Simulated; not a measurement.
CuAu (L1₀ or tetragonal B2, P4/mmm), PBEsol (plane waves, PAW), all energies at zero smearing, with the estimated change up to a 700 eV cutoff added, with one set of potentials and settings (totals compare only within such a set). Cell of 2 atoms (1 Cu, 1 Au): -19595.991 eV.

```tsv
element	reference phase	E (eV/atom)
Cu	Fm-3m, 1 atoms in the cell	-6588.7768
Au	Fm-3m, 1 atoms in the cell	-13007.0999
```

Formation energy per atom, worked out: (-19595.991 − 1×(-6588.7768) − 1×(-13007.0999))/2 = -0.057 eV/atom (-5 kJ per mol of atoms), at 0 K, without zero-point energy or fitted corrections.

Measured, for comparison: ΔH_f (eV/atom) -0.09 [room temperature; 320 K; as given in Niraj K. Nepal, Santosh Adhikari, Jefferson E. Bates et al., Physical review. B. (2019), arXiv:1905.09348] against -0.06. The calculation is for a static lattice.

The cell was relaxed with PBEsol under the symmetry of its start; of distortions, only those at the zone centre were tested. No spin polarisation was allowed. The references are the lowest solids computed at this level, not always the standard phases. Spin–orbit coupling is left out wherever it is not named.

Potentials: the later of the program's two PAW sets.
